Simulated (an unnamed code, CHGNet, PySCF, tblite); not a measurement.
# How well does each level of theory give the lattice constant a of cubic BN?

Reference value: 3.593 Å (measured, corrected for zero-point motion; as tabulated in Goldzak et al. (2022), arXiv:2208.04865).

**Question.** What do GFN2-xTB, CHGNet-r²SCAN, PBE, r²SCAN-D4, MP2 give, and how far is each from the reference?

**Answer.** 
```csv
level (code),value (Å),error (%)
GFN2-xTB (tblite),3.642,+1.36
CHGNet-r²SCAN (CHGNet),3.612,+0.53
PBE (unnamed code),3.625,+0.89
r²SCAN-D4 (unnamed code),3.603,+0.28
MP2 (PySCF),3.606 ± 0.02,+0.36
```

Nearest, and alike: r²SCAN-D4 (+0.28 %), MP2 (+0.36 %). Farthest off: GFN2-xTB (+1.36 %). Of the levels without a bar only r²SCAN-D4 lands within 0.3 %, and all of them lie above the reference. MP2's bar of 0.02 Å is wider than its distance from the reference, so neither its sign nor its place among the nearer levels is settled.

A ± on a computed value is a rough bar: the spread of its extrapolation, a floor set from checks against published values, or a statistical error. GFN2-xTB: the method was fitted mainly to molecules. GFN2-xTB: the run uses a supercell at the zone centre in place of a k mesh. Cutoffs differ between the levels. The unnamed code's density-functional and Hartree–Fock values are scalar-relativistic unless marked +SOC, with PAW data made under PBE.

Machine-learned potentials (CHGNet-r²SCAN) are trained on DFT data, which may include these solids.

Differences are worked out from the printed values.

The unnamed code is a first-principles code.
